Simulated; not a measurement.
**LaPd3, first-principles data**

LaPd3:
```cif
data_LaPd3
_chemical_formula_sum 'La1 Pd3'
_space_group_name_H-M_alt 'P 1'
_space_group_IT_number 1
_cell_length_a 4.23053
_cell_length_b 4.23053
_cell_length_c 4.23053
_cell_angle_alpha 90.000
_cell_angle_beta 90.000
_cell_angle_gamma 90.000
loop_
_space_group_symop_operation_xyz
  'x, y, z'
loop_
_atom_site_label
_atom_site_type_symbol
_atom_site_fract_x
_atom_site_fract_y
_atom_site_fract_z
_atom_site_occupancy
La1 La 0.00000 0.00000 0.00000 1
Pd1 Pd 0.50000 0.00000 0.50000 1
Pd2 Pd 0.00000 0.50000 0.50000 1
Pd3 Pd 0.50000 0.50000 0.00000 1
```

Space group Pm-3m (No. 221), Cu3Au type; conventional cell a = b = c = 4.231 Å, α = β = γ = 90.00°.

Method: PBE (plane waves, PAW). Geometry: relaxed at this level of theory. Other levels are named where they apply.

**Cell and energy**

```
Quantity                                                      Result
-----------------------------------------------------  -------------
Volume per atom                                             18.93 Å³
Density                                                  10.05 g/cm³
Formation energy from the elements (no fitted shifts)  -0.80 eV/atom
```

**Electronic structure**

```
Quantity                                                                    Result
------------------------------------  --------------------------------------------
Electronic character                                             metallic (no gap)
Density of states at the Fermi level  0.26 states/eV per atom (mean over ±0.08 eV)
Gap with spin–orbit coupling                                       none (metallic)
```

**Mechanics**

```
Quantity                                                                       Value
--------------------------------------------  --------------------------------------
Bulk modulus (Birch–Murnaghan fit)                                           109 GPa
Pressure derivative B′                                                           5.0
Elastic constants (relaxed ions, GPa)              C11 = 163, C12 = 81.9, C44 = 48.4
Mechanical stability                          stable (all eigenvalues of C positive)
Hill bulk and shear moduli                                          109 and 45.0 GPa
Young's modulus                                                              119 GPa
Poisson's ratio                                                                 0.32
Debye temperature from the elastic constants                                   265 K
```

**Phonons**

```
Property                                       Result
-----------------------------  ----------------------
Highest zone-centre frequency                146 cm⁻¹
Zone-centre stability          no imaginary mode at Γ
```

**Charges**

```
Property                      Value
-------------  --------------------
Bader charges  La +1.41, Pd -0.47 e
```

Measured values beside these (the calculation is for a static lattice, so differences also hold thermal and zero-point effects unless the basis says static lattice):

| quantity | measured | PBE | basis and source |
|---|---|---|---|
| ΔH_f (eV/atom) | -0.80 | -0.80 | room temperature; 298 K; as given in Amanda Wang, Ryan Kingsbury, Matthew McDermott et al., Scientific Reports (2021), doi:10.1038/s41598-021-94550-5 |

The first step of the workflow began from a Materials Project structure, measured or hypothetical; the Crystallography Open Database files this formula in space group No. 221, but the cells were not matched. Its standing as an ambient phase is unchecked. The cell was relaxed with PBE under the symmetry of its start. No spin polarisation was allowed. As this level gives no gap, shear constants depend on the k-mesh and smearing (Fermi–Dirac, 0.1 eV here). As this level gives no gap, phonon frequencies hold no LO–TO term and depend on the k-mesh and smearing (Fermi–Dirac, 0.1 eV here). The references are the lowest solids computed at this level, not always the standard phases. Scalar-relativistic: spin–orbit coupling is off unless named, which matters more the heavier the elements.

Potentials: the later of the program's two PAW sets.
